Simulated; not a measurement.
# Al₂F (quartet): PBE, r2SCAN, PBE0, B3LYP, wB97M-V, B2PLYP over vertical spin and charge gaps, cc-pVTZ

How well do these functionals follow the top wave-function level for Al₂F (quartet) over vertical spin and charge gaps?

Computed with an electronic-structure code, Gaussian basis. Level: cc-pVTZ, all electrons in the functionals, frozen cores in the correlation of double hybrids and RPA.

Plan: PBE, r2SCAN, PBE0, B3LYP, wB97M-V, B2PLYP, at charge 0, quartet; charge 0, doublet; charge 0, sextet; charge 1, triplet; charge 1, quintet.

10 further runs of the same task are left out: 5 for a known fault of the program, 5 set aside as unsound or not needed.

**1. What is computed**

The geometry is a PBE0/def2-TZVP stationary point (not a proven minimum).

3 atoms, charge 0, spin multiplicity 4.

Atoms are counted from 1 here; the program's logs count them from 0.

Bond lengths: Al1–Al2 2.338 Å, Al2–F3 1.647 Å. Angles: Al1–Al2–F3 180.0°.

No dispersion term is added; wB97M-V holds VV10 nonlocal correlation. B3LYP takes the VWN-RPA correlation.

The geometry shown and the zero of energy belong to the point charge 0, quartet. The yardstick, UCCSDT(Q), and other wave-function levels (R restricted, U unrestricted, valence and pair active spaces) come from earlier runs.

**2. PBE, charge 0, quartet**

in.yaml reads:

```yaml
crystal:
  periodic: [false, false, false]
  atoms:
    - {symbol: Al, position_ang: [0.000000, 0.000000, 2.107800]}
    - {symbol: Al, position_ang: [0.000000, 0.000000, -0.230400]}
    - {symbol: F, position_ang: [0.000000, 0.000000, -1.877400]}
basis:
  gaussian: {orbitals: cc-pVTZ}
magnetization: {spin_polarized: true, initial_magnetization: 3}
hamiltonian: {xc: {name: PBE}}
output: {orbitals: {seedname: orbitals}}
```

Launch:

```sh
> dft run in.yaml --threads 2 --pin off --events-out ev --progress --plain --max-ram 15360MiB --backend cuda --devices 0, --max-vram 18GiB
```

The program printed, shortened:

```text
Functional definition: PBE
  name "PBE"
  cite "Perdew, Burke & Ernzerhof, Phys. Rev. Lett. 77, 3865 (1996) doi:10.1103/PhysRevLett.77.3865"
  parent pbe
[...]
692 factors; their error is unknown
[...]
mean field -15901.38950294 eV, -584.3652858842 hartree, gradient 4.2e-5 eV, S^2 3.753171; 0 other end points of the search recorded, 0 dependent functions left out
reference -15901.38954160 eV, -584.3652873050 hartree; 19, 16 occupied and 79, 82 virtual orbitals, 692 factors
Total energy: -15901.38954160 eV, -584.3652873050 hartree
```

It took 1.4 s on 1 × H100 (card shared with other runs) with 2 threads of AMD EPYC 7R13, shared host; peak host memory 0.77 GiB.

From the report: ⟨S²⟩ of the determinant 3.753 (pure quartet: 3.75).

**3. PBE, charge 0, doublet**

Changes to in.yaml since step 2:

```diff
@@ -8,3 +8,3 @@
   gaussian: {orbitals: cc-pVTZ}
-magnetization: {spin_polarized: true, initial_magnetization: 3}
+magnetization: {spin_polarized: true, initial_magnetization: 1}
 hamiltonian: {xc: {name: PBE}}
```

The command is unchanged.

The program printed, shortened:

```text
Functional definition: PBE
  name "PBE"
  cite "Perdew, Burke & Ernzerhof, Phys. Rev. Lett. 77, 3865 (1996) doi:10.1103/PhysRevLett.77.3865"
  parent pbe
[...]
692 factors; their error is unknown
[...]
mean field -15902.01909552 eV, -584.3884229847 hartree, gradient 7.7e-6 eV, S^2 0.757195; 11 other end points of the search recorded, 0 dependent functions left out
reference -15902.01913090 eV, -584.3884242848 hartree; 18, 17 occupied and 80, 81 virtual orbitals, 692 factors
Total energy: -15902.01913090 eV, -584.3884242848 hartree
```

Wall time 8 s (1 × H100 (card shared with other runs) with 2 threads of AMD EPYC 7R13, shared host); peak host memory 0.78 GiB.

From the report: ⟨S²⟩ of the determinant 0.757 (pure doublet: 0.75).

From charge 0, quartet: -0.630 eV.

**4. PBE, charge 0, sextet**

Changes to in.yaml since step 3:

```diff
@@ -8,3 +8,3 @@
   gaussian: {orbitals: cc-pVTZ}
-magnetization: {spin_polarized: true, initial_magnetization: 1}
+magnetization: {spin_polarized: true, initial_magnetization: 5}
 hamiltonian: {xc: {name: PBE}}
```

Same command.

The program printed, shortened:

```text
Functional definition: PBE
  name "PBE"
  cite "Perdew, Burke & Ernzerhof, Phys. Rev. Lett. 77, 3865 (1996) doi:10.1103/PhysRevLett.77.3865"
  parent pbe
[...]
692 factors; their error is unknown
[...]
mean field -15895.27245008 eV, -584.1404883376 hartree, gradient 5.1e-5 eV, S^2 8.751295; 13 other end points of the search recorded, 0 dependent functions left out
reference -15895.27248921 eV, -584.1404897758 hartree; 20, 15 occupied and 78, 83 virtual orbitals, 692 factors
Total energy: -15895.27248921 eV, -584.1404897758 hartree
```

It took 2.2 s on 1 × H100 (card shared with other runs) with 2 threads of AMD EPYC 7R13, shared host; peak host memory 0.79 GiB.

From the report: ⟨S²⟩ of the determinant 8.751 (pure sextet: 8.75).

From charge 0, quartet: +6.117 eV.

**5. PBE, charge 1, triplet**

Changes to in.yaml since step 4:

```diff
@@ -8,3 +8,4 @@
   gaussian: {orbitals: cc-pVTZ}
-magnetization: {spin_polarized: true, initial_magnetization: 5}
+total_charge: 1
+magnetization: {spin_polarized: true, initial_magnetization: 2}
 hamiltonian: {xc: {name: PBE}}
```

Launched as before.

The program printed, shortened:

```text
Functional definition: PBE
  name "PBE"
  cite "Perdew, Burke & Ernzerhof, Phys. Rev. Lett. 77, 3865 (1996) doi:10.1103/PhysRevLett.77.3865"
  parent pbe
[...]
692 factors; their error is unknown
[...]
mean field -15894.21508231 eV, -584.1016307888 hartree, gradient 2.4e-5 eV, S^2 2.003948; 1 other end points of the search recorded, 0 dependent functions left out
reference -15894.21512353 eV, -584.1016323038 hartree; 18, 16 occupied and 80, 82 virtual orbitals, 692 factors
Total energy: -15894.21512353 eV, -584.1016323038 hartree
```

Wall time 1.5 s (1 × H100 (card shared with other runs) with 2 threads of AMD EPYC 7R13, shared host); peak host memory 0.77 GiB.

From the report: ⟨S²⟩ of the determinant 2.004 (pure triplet: 2.00).

From charge 0, quartet: +7.174 eV.

**6. PBE, charge 1, quintet**

Changes to in.yaml since step 5:

```diff
@@ -9,3 +9,3 @@
 total_charge: 1
-magnetization: {spin_polarized: true, initial_magnetization: 2}
+magnetization: {spin_polarized: true, initial_magnetization: 4}
 hamiltonian: {xc: {name: PBE}}
```

Launched as before.

The program printed, shortened:

```text
Functional definition: PBE
  name "PBE"
  cite "Perdew, Burke & Ernzerhof, Phys. Rev. Lett. 77, 3865 (1996) doi:10.1103/PhysRevLett.77.3865"
  parent pbe
[...]
692 factors; their error is unknown
[...]
mean field -15889.74043167 eV, -583.9371904110 hartree, gradient 1.2e-5 eV, S^2 6.000696; 4 other end points of the search recorded, 0 dependent functions left out
reference -15889.74047399 eV, -583.9371919662 hartree; 19, 15 occupied and 79, 83 virtual orbitals, 692 factors
Total energy: -15889.74047399 eV, -583.9371919662 hartree
```

Run time: 1.8 s. Hardware: 1 × H100 (card shared with other runs) with 2 threads of AMD EPYC 7R13, shared host; peak host memory 0.78 GiB.

From the report: ⟨S²⟩ of the determinant 6.001 (pure quintet: 6.00).

From charge 0, quartet: +11.649 eV.

**7. r2SCAN, charge 0, quartet**

Changes to in.yaml since step 6:

```diff
@@ -8,5 +8,3 @@
   gaussian: {orbitals: cc-pVTZ}
-total_charge: 1
-magnetization: {spin_polarized: true, initial_magnetization: 4}
-hamiltonian: {xc: {name: PBE}}
-output: {orbitals: {seedname: orbitals}}
+magnetization: {spin_polarized: true, initial_magnetization: 3}
+hamiltonian: {xc: {name: r2SCAN}}
```

The command is unchanged.

The program printed, shortened:

```text
Functional definition: r2SCAN
  name "r2SCAN"
  cite "Furness, Kaplan, Ning, Perdew & Sun, J. Phys. Chem. Lett. 11, 8208 (2020) doi:10.1021/acs.jpclett.0c02405"
  cite "Furness, Kaplan, Ning, Perdew & Sun, J. Phys. Chem. Lett. 11, 9248 (2020) doi:10.1021/acs.jpclett.0c03077"
  parent r2scan
[...]
692 factors; their error is unknown
[...]
mean field -15908.89454653 eV, -584.6410911491 hartree, gradient 4.3e-5 eV, S^2 3.758806; 0 other end points of the search recorded, 0 dependent functions left out
reference -15908.89456330 eV, -584.6410917654 hartree; 19, 16 occupied and 79, 82 virtual orbitals, 692 factors
Total energy: -15908.89456330 eV, -584.6410917654 hartree
```

Run time: 1.4 s. Hardware: 1 × H100 (card shared with other runs) with 2 threads of AMD EPYC 7R13, shared host; peak host memory 0.8 GiB.

From the report: ⟨S²⟩ of the determinant 3.759 (pure quartet: 3.75).

**8. r2SCAN, charge 0, doublet**

Changes to in.yaml since step 7:

```diff
@@ -8,3 +8,3 @@
   gaussian: {orbitals: cc-pVTZ}
-magnetization: {spin_polarized: true, initial_magnetization: 3}
+magnetization: {spin_polarized: true, initial_magnetization: 1}
 hamiltonian: {xc: {name: r2SCAN}}
```

The command is unchanged.

The program printed, shortened:

```text
Functional definition: r2SCAN
  name "r2SCAN"
  cite "Furness, Kaplan, Ning, Perdew & Sun, J. Phys. Chem. Lett. 11, 8208 (2020) doi:10.1021/acs.jpclett.0c02405"
  cite "Furness, Kaplan, Ning, Perdew & Sun, J. Phys. Chem. Lett. 11, 9248 (2020) doi:10.1021/acs.jpclett.0c03077"
  parent r2scan
[...]
692 factors; their error is unknown
[...]
mean field -15909.26168817 eV, -584.6545833555 hartree, gradient 2.5e-5 eV, S^2 1.138862; 14 other end points of the search recorded, 0 dependent functions left out
reference -15909.26170448 eV, -584.6545839548 hartree; 18, 17 occupied and 80, 81 virtual orbitals, 692 factors
Total energy: -15909.26170448 eV, -584.6545839548 hartree
```

It took 9.5 s on 1 × H100 (card shared with other runs) with 2 threads of AMD EPYC 7R13, shared host; peak host memory 0.81 GiB.

From the report: ⟨S²⟩ of the determinant 1.139 (pure doublet: 0.75).

From charge 0, quartet: -0.367 eV.

**9. r2SCAN, charge 0, sextet**

Changes to in.yaml since step 8:

```diff
@@ -8,3 +8,3 @@
   gaussian: {orbitals: cc-pVTZ}
-magnetization: {spin_polarized: true, initial_magnetization: 1}
+magnetization: {spin_polarized: true, initial_magnetization: 5}
 hamiltonian: {xc: {name: r2SCAN}}
```

Same command.

The program printed, shortened:

```text
Functional definition: r2SCAN
  name "r2SCAN"
  cite "Furness, Kaplan, Ning, Perdew & Sun, J. Phys. Chem. Lett. 11, 8208 (2020) doi:10.1021/acs.jpclett.0c02405"
  cite "Furness, Kaplan, Ning, Perdew & Sun, J. Phys. Chem. Lett. 11, 9248 (2020) doi:10.1021/acs.jpclett.0c03077"
  parent r2scan
[...]
692 factors; their error is unknown
[...]
mean field -15903.07575321 eV, -584.4272544385 hartree, gradient 1.2e-5 eV, S^2 8.752688; 4 other end points of the search recorded, 0 dependent functions left out
reference -15903.07577002 eV, -584.4272550562 hartree; 20, 15 occupied and 78, 83 virtual orbitals, 692 factors
Total energy: -15903.07577002 eV, -584.4272550562 hartree
```

Run time: 1.7 s. Hardware: 1 × H100 (card shared with other runs) with 2 threads of AMD EPYC 7R13, shared host; peak host memory 0.81 GiB.

From the report: ⟨S²⟩ of the determinant 8.753 (pure sextet: 8.75).

From charge 0, quartet: +5.819 eV.

**10. r2SCAN, charge 1, triplet**

Changes to in.yaml since step 9:

```diff
@@ -8,3 +8,4 @@
   gaussian: {orbitals: cc-pVTZ}
-magnetization: {spin_polarized: true, initial_magnetization: 5}
+total_charge: 1
+magnetization: {spin_polarized: true, initial_magnetization: 2}
 hamiltonian: {xc: {name: r2SCAN}}
```

Same command.

The program printed, shortened:

```text
Functional definition: r2SCAN
  name "r2SCAN"
  cite "Furness, Kaplan, Ning, Perdew & Sun, J. Phys. Chem. Lett. 11, 8208 (2020) doi:10.1021/acs.jpclett.0c02405"
  cite "Furness, Kaplan, Ning, Perdew & Sun, J. Phys. Chem. Lett. 11, 9248 (2020) doi:10.1021/acs.jpclett.0c03077"
  parent r2scan
[...]
692 factors; their error is unknown
[...]
mean field -15901.62591005 eV, -584.3739736850 hartree, gradient 2.7e-5 eV, S^2 2.010091; 1 other end points of the search recorded, 0 dependent functions left out
reference -15901.62592813 eV, -584.3739743495 hartree; 18, 16 occupied and 80, 82 virtual orbitals, 692 factors
Total energy: -15901.62592813 eV, -584.3739743495 hartree
```

Run time: 1.8 s. Hardware: 1 × H100 (card shared with other runs) with 2 threads of AMD EPYC 7R13, shared host; peak host memory 0.8 GiB.

From the report: ⟨S²⟩ of the determinant 2.010 (pure triplet: 2.00).

From charge 0, quartet: +7.269 eV.

**11. r2SCAN, charge 1, quintet**

Changes to in.yaml since step 10:

```diff
@@ -9,3 +9,3 @@
 total_charge: 1
-magnetization: {spin_polarized: true, initial_magnetization: 2}
+magnetization: {spin_polarized: true, initial_magnetization: 4}
 hamiltonian: {xc: {name: r2SCAN}}
```

Launched as before.

The program printed, shortened:

```text
Functional definition: r2SCAN
  name "r2SCAN"
  cite "Furness, Kaplan, Ning, Perdew & Sun, J. Phys. Chem. Lett. 11, 8208 (2020) doi:10.1021/acs.jpclett.0c02405"
  cite "Furness, Kaplan, Ning, Perdew & Sun, J. Phys. Chem. Lett. 11, 9248 (2020) doi:10.1021/acs.jpclett.0c03077"
  parent r2scan
[...]
692 factors; their error is unknown
[...]
mean field -15897.56209207 eV, -584.2246311291 hartree, gradient 8.3e-5 eV, S^2 6.000977; 0 other end points of the search recorded, 0 dependent functions left out
reference -15897.56211078 eV, -584.2246318164 hartree; 19, 15 occupied and 79, 83 virtual orbitals, 692 factors
Total energy: -15897.56211078 eV, -584.2246318164 hartree
```

Run time: 1.5 s. Hardware: 1 × H100 (card shared with other runs) with 2 threads of AMD EPYC 7R13, shared host; peak host memory 0.8 GiB.

From the report: ⟨S²⟩ of the determinant 6.001 (pure quintet: 6.00).

From charge 0, quartet: +11.332 eV.

**12. PBE0, charge 0, quartet**

Changes to in.yaml since step 11:

```diff
@@ -8,4 +8,4 @@
   gaussian: {orbitals: cc-pVTZ}
-total_charge: 1
-magnetization: {spin_polarized: true, initial_magnetization: 4}
-hamiltonian: {xc: {name: r2SCAN}}
+magnetization: {spin_polarized: true, initial_magnetization: 3}
+hamiltonian: {xc: {name: PBE0}}
+output: {orbitals: {seedname: orbitals}}
```

Launched as before.

The program printed, shortened:

```text
Functional definition: PBE0
  name "PBE0"
  cite "Adamo & Barone, J. Chem. Phys. 110, 6158 (1999) doi:10.1063/1.478522"
  cite "Perdew, Burke & Ernzerhof, Phys. Rev. Lett. 77, 3865 (1996) doi:10.1103/PhysRevLett.77.3865"
  parent pbe
[...]
716 factors; their error is unknown
[...]
mean field -15902.55183666 eV, -584.4080008605 hartree, gradient 2.0e-5 eV, S^2 3.755567; 0 other end points of the search recorded, 0 dependent functions left out
reference -15902.55186594 eV, -584.4080019363 hartree; 19, 16 occupied and 79, 82 virtual orbitals, 716 factors
Total energy: -15902.55186594 eV, -584.4080019363 hartree
```

Run time: 1.3 s. Hardware: 1 × H100 (card shared with other runs) with 2 threads of AMD EPYC 7R13, shared host; peak host memory 0.79 GiB.

From the report: ⟨S²⟩ of the determinant 3.756 (pure quartet: 3.75).

The fields below are evaluated on a grid from the run's orbitals.

Frontier orbitals at PBE0/cc-pVTZ (alpha spin), with the share of their density that lies nearest to each atom:

```csv
orbital,energy (eV),lies on
HOMO-1,-5.23,Al1 61 %; Al2 37 %
HOMO,-5.23,Al1 61 %; Al2 37 %
LUMO,-1.34,"Al1, Al2 about 41 % each; F3 18 %"
```

ELF in a plane through or near 3 of the atoms.

Ten even steps from '0' (0.00) to '9' (0.86):
```
0000000000000112222221000000
0000000000001344434443210000
0000000000002666556666531000
0000000000002788777788753100
0000000111002798877888864200
0000002333112699987789986400
0000024666421259985336897510
0000036998620017981002698620
0000148989714844852782398720
0000158926727772844894299730
0000158925727672844784289730
0000148999714844852782398720
0000036998620117981112698620
0000024666421259985446897510
0000002333112699987789986400
0000000110002798877888864200
0000000000002788777788753100
0000000000002666556666531000
0000000000001344434443210000
0000000000000112222211000000
```
The map spans 9.4 Å across and 5.2 Å up, centred on the molecule. Atoms in the plane (x, y in Å): Al1 (2.1, 0.0), Al2 (-0.2, 0.0), F3 (-1.9, 0.0).

log10 of the density (e/Å³) in the same plane.

Ten even steps from '0' (-4.0) to '9' (1.7):
```
0000000001122223333322221100
0000000111222333333333322110
0000001222233334444443332211
0000012333334444444444433221
0000123334444444444444433221
0000234444444555555555443321
0001244565555555555555544322
0002345677656665556665544322
0002356788667876667886554432
0012356898778986668997654432
0012356898778986668997654432
0002356788667876667886554432
0002345677656665556665544322
0001244566555555555555544322
0000234444444555555555443321
0000123334444444444444433221
0000012333334444444444433221
0000001222233334444443332211
0000000111222333333333322110
0000000001122222333222221100
```
The map spans 9.4 Å across and 5.2 Å up, centred on the molecule. Atoms in the plane (x, y in Å): Al1 (2.1, 0.0), Al2 (-0.2, 0.0), F3 (-1.9, 0.0).

On the surface of density 0.002 e/bohr³ the electrostatic potential runs from -0.96 V near F3 to 1.73 V near Al2.

The spin density lies nearest to Al1 63 %; Al2 34 %.

**13. PBE0, charge 0, doublet**

Changes to in.yaml since step 12:

```diff
@@ -8,3 +8,3 @@
   gaussian: {orbitals: cc-pVTZ}
-magnetization: {spin_polarized: true, initial_magnetization: 3}
+magnetization: {spin_polarized: true, initial_magnetization: 1}
 hamiltonian: {xc: {name: PBE0}}
```

The command is unchanged.

The program printed, shortened:

```text
Functional definition: PBE0
  name "PBE0"
  cite "Adamo & Barone, J. Chem. Phys. 110, 6158 (1999) doi:10.1063/1.478522"
  cite "Perdew, Burke & Ernzerhof, Phys. Rev. Lett. 77, 3865 (1996) doi:10.1103/PhysRevLett.77.3865"
  parent pbe
[...]
716 factors; their error is unknown
[...]
mean field -15903.12504808 eV, -584.4290659918 hartree, gradient 1.0e-6 eV, S^2 0.759452; 2 other end points of the search recorded, 0 dependent functions left out
reference -15903.12507469 eV, -584.4290669696 hartree; 18, 17 occupied and 80, 81 virtual orbitals, 716 factors
Total energy: -15903.12507469 eV, -584.4290669696 hartree
```

Wall time 3.5 s (1 × H100 (card shared with other runs) with 2 threads of AMD EPYC 7R13, shared host); peak host memory 0.79 GiB.

From the report: ⟨S²⟩ of the determinant 0.759 (pure doublet: 0.75).

From charge 0, quartet: -0.573 eV.

Orbitals, density, ELF and potential are computed afterwards from the orbital file.

Frontier orbitals at PBE0/cc-pVTZ (alpha spin), with the share of their density that lies nearest to each atom:

```csv
orbital,energy (eV),lies on
HOMO,-5.10,Al1 55 %; Al2 43 %
LUMO,-3.29,Al1 55 %; Al2 42 %
```

ELF in a plane through or near 3 of the atoms.

Ten even steps from ' ' (0.00) to '@' (0.99):
```
                        ..::--::::::::::::::..          
                      ..--****==------====++==--..      
                      ..++%%%%**++==++**######**==::    
                      ..++@@@@%%##****##%%@@@@%%##++..  
                      ..==@@@@%%##**##%%%%@@@@@@%%**::  
            ..::::::....--%%@@@@%%######%%@@@@@@@@%%==..
          ..--++++++--....--**@@%%%%++====%%@@@@@@@@**::
          --++##%%##++..    ..%%@@##..    --##@@@@@@%%==
        ..==##%%##%%**..==##--==%%++::**##..++@@@@@@%%++
        ..++##%%::++**::****++--%%==--##%%----@@@@@@%%++
        ..++####..==**::**++**::%%====**##==--@@@@@@@@++
        ..==##%%%%%%**..==##--==%%++::**##..++@@@@@@%%++
          --++##%%##++..  ..::%%@@##......--##@@@@@@%%==
          ..--++++++--....==**@@%%%%++====##@@@@@@@@**::
            ..::::::....--%%@@@@%%######%%@@@@@@@@%%==..
                      ..==@@@@%%##**##%%%%@@@@@@%%##::  
                      ..++@@@@%%##****##%%@@@@%%##++..  
                      ..++%%%%**++==++**######**==::    
                      ..--****==------====++==--..      
                        ..::--::::::..::::::..          
```
The map spans 9.4 Å across and 5.2 Å up, centred on the molecule. Atoms in the plane (x, y in Å): Al1 (2.1, 0.0), Al2 (-0.2, 0.0), F3 (-1.9, 0.0).

On the surface of density 0.002 e/bohr³ the electrostatic potential runs from -1.06 V near F3 to 2.39 V near Al2.

The spin density lies nearest to Al1 55 %; Al2 43 %.

**14. PBE0, charge 0, sextet**

Changes to in.yaml since step 13:

```diff
@@ -8,3 +8,3 @@
   gaussian: {orbitals: cc-pVTZ}
-magnetization: {spin_polarized: true, initial_magnetization: 1}
+magnetization: {spin_polarized: true, initial_magnetization: 5}
 hamiltonian: {xc: {name: PBE0}}
```

Same command.

The program printed, shortened:

```text
Functional definition: PBE0
  name "PBE0"
  cite "Adamo & Barone, J. Chem. Phys. 110, 6158 (1999) doi:10.1063/1.478522"
  cite "Perdew, Burke & Ernzerhof, Phys. Rev. Lett. 77, 3865 (1996) doi:10.1103/PhysRevLett.77.3865"
  parent pbe
[...]
716 factors; their error is unknown
[...]
mean field -15896.42540496 eV, -584.1828586483 hartree, gradient 2.0e-5 eV, S^2 8.751291; 1 other end points of the search recorded, 0 dependent functions left out
reference -15896.42543459 eV, -584.1828597369 hartree; 20, 15 occupied and 78, 83 virtual orbitals, 716 factors
Total energy: -15896.42543459 eV, -584.1828597369 hartree
```

Run time: 1.1 s. Hardware: 1 × H100 (card shared with other runs) with 2 threads of AMD EPYC 7R13, shared host; peak host memory 0.79 GiB.

From the report: ⟨S²⟩ of the determinant 8.751 (pure sextet: 8.75).

From charge 0, quartet: +6.126 eV.

(Part 1 of 3 ends here.)
